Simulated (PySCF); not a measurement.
# CH3N (methanimine): APF/6-31+G(d) (Cartesian functions)

Aim: the electrostatic solvation energy at fixed shape (COSMO, cyclohexane) of CH3N (methanimine) at APF/6-31+G* (Cartesian functions), from 2 runs. 

Program for the calculation: PySCF 2.14.0.

4 further runs of the same task are left out: 2 that didn't finish, 2 set aside as unsound or not needed.

**The experiment to reproduce.**

NIST CCCBDB quotes, for the gas: dipole moment 2 D.

The runs below are set against these values where they give the same quantity.

### 1 The system as given

CH3N has 5 atoms, charge 0, and is taken as a singlet. SMILES: `C=N`. The coordinates come from a PBE0-D4/def2-TZVP relaxation.

Bond lengths: C1–N2 1.261 Å, C1–H3 1.096 Å, C1–H4 1.092 Å, N2–H5 1.021 Å. Angles: C1–N2–H5 111.0°, N2–C1–H3 124.9°, N2–C1–H4 118.8°, H3–C1–H4 116.3°.

### 2 Energy and forces at APF/6-31+G(d) (Cartesian functions)

mol.xyz

```xyz
5

C     -0.037200    -0.386500     0.038000
N      0.623200     0.654300    -0.225900
H     -1.090200    -0.400600     0.342700
H      0.457500    -1.356900    -0.036200
H      0.046700     1.489800    -0.118600
```

input.py

```python
import pyscf.grad
from pyscf import gto, dft
from pyscf.pbc.tools.pyscf_ase import PySCF, ase_atoms_to_pyscf
from ase.io import read

atoms = read('mol.xyz')

mol = gto.M(
    atom=ase_atoms_to_pyscf(atoms),
    verbose=0,
    basis='6-31+g*',
    spin=0,
    cart=True,
    max_memory=1860,
    charge=0,
)

calc0 = dft.RKS(mol, xc='apf')
atoms.calc = PySCF(method=calc0)

e_ev = atoms.get_potential_energy()
print('energy %.6f eV' % e_ev)
forces = atoms.get_forces()
print('forces (eV/A)')
print(forces.round(5))
print('dipole (e A)', atoms.get_dipole_moment().round(5))
```

Run with:

```sh
$ OMP_NUM_THREADS=1 python input.py
```

What it wrote:

```text
energy -2572.749523 eV
forces (eV/A)
[[-0.28009 -0.47293  0.11459]
 [ 0.42104  0.43201 -0.15338]
 [-0.09116 -0.02669  0.02813]
 [ 0.01492 -0.0401  -0.00144]
 [-0.06491  0.10655  0.01128]]
Dipole moment(X, Y, Z, Debye): -2.10151, -0.39448,  0.63392
dipole (e A) [-0.43752 -0.08213  0.13198]
```

Wall time 4.2 s (1 thread of Arm Neoverse V1, shared host); peak memory 0.42 GiB.

### 3 Energy and forces at APF/6-31+G(d) (Cartesian functions, COSMO cyclohexane)

mol.xyz is that of step 2.

input.py

```python
import pyscf.grad
from pyscf import gto, dft, solvent
from pyscf.pbc.tools.pyscf_ase import PySCF, ase_atoms_to_pyscf
from ase.io import read

atoms = read('mol.xyz')

mol = gto.M(
    atom=ase_atoms_to_pyscf(atoms),
    charge=0,
    cart=True,
    basis='6-31+g*',
    verbose=0,
    max_memory=1860,
)

mf = dft.RKS(mol)
mf.xc = 'apf'
mf = mf.PCM()
mf.with_solvent.method = 'COSMO'
mf.with_solvent.eps = 2.0165  # cyclohexane
atoms.calc = PySCF(method=mf)

e_ev = atoms.get_potential_energy()
print('energy %.6f eV' % e_ev)
forces = atoms.get_forces()
print('forces (eV/A)')
print(forces.round(5))
print('dipole (e A)', atoms.get_dipole_moment().round(5))
```

Run with:

```sh
$ OMP_NUM_THREADS=1 python input.py
```

What it wrote:

```text
energy -2572.839079 eV
forces (eV/A)
[[-3.1789e-01 -5.7620e-01  1.3251e-01]
 [ 4.3268e-01  5.1510e-01 -1.6259e-01]
 [-6.3470e-02  3.6000e-03  1.8040e-02]
 [ 1.1130e-02 -4.7700e-02  1.5000e-04]
 [-6.2660e-02  1.0405e-01  1.1070e-02]]
Dipole moment(X, Y, Z, Debye): -2.30894, -0.46232,  0.69853
dipole (e A) [-0.48071 -0.09625  0.14543]
```

It took 8.4 s on 1 thread of Arm Neoverse V1, shared host; peak memory 0.44 GiB.

### 4 Outcome

At APF/6-31+G* (Cartesian functions):

| quantity | value |
| --- | --- |
| gas phase: total energy | -94.54680 Eh |
| gas phase: dipole moment | 2.23 D |
| gas phase: HOMO energy | -7.70 eV |
| gas phase: LUMO energy | -0.60 eV |
| gas phase: HOMO–LUMO gap | 7.10 eV |
| gas phase: largest force on an atom | 0.622 eV/Å |
| COSMO, cyclohexane: total energy | -94.55009 Eh |
| COSMO, cyclohexane: dipole moment | 2.46 D |
| COSMO, cyclohexane: HOMO energy | -7.73 eV |
| COSMO, cyclohexane: LUMO energy | -0.58 eV |
| COSMO, cyclohexane: HOMO–LUMO gap | 7.15 eV |
| COSMO, cyclohexane: solvent term in the energy | -9.3 kJ/mol |
| COSMO, cyclohexane: largest force on an atom | 0.692 eV/Å |
| energy change from gas to solvent at fixed shape | -0.090 eV |

**Reading.** The solvent model (COSMO, cyclohexane) lowers the energy by 0.09 eV (−2.1 kcal/mol) at the same shape. It holds the electrostatic part alone, without cavity or dispersion terms. The largest force (COSMO, cyclohexane) is 0.69 eV/Å: the shape isn't a stationary point for this species at this level. The largest force (gas phase) is 0.62 eV/Å: the shape isn't a stationary point for this species at this level. At APF/6-31+G*: Experiment gives 2.00 D for the dipole moment (NIST CCCBDB), so the computed value is 0.23 D (12 %) too high. Mulliken charges (COSMO, cyclohexane) run from -0.47 on N2 to +0.35 on H5; in a basis this large or diffuse they mean little.
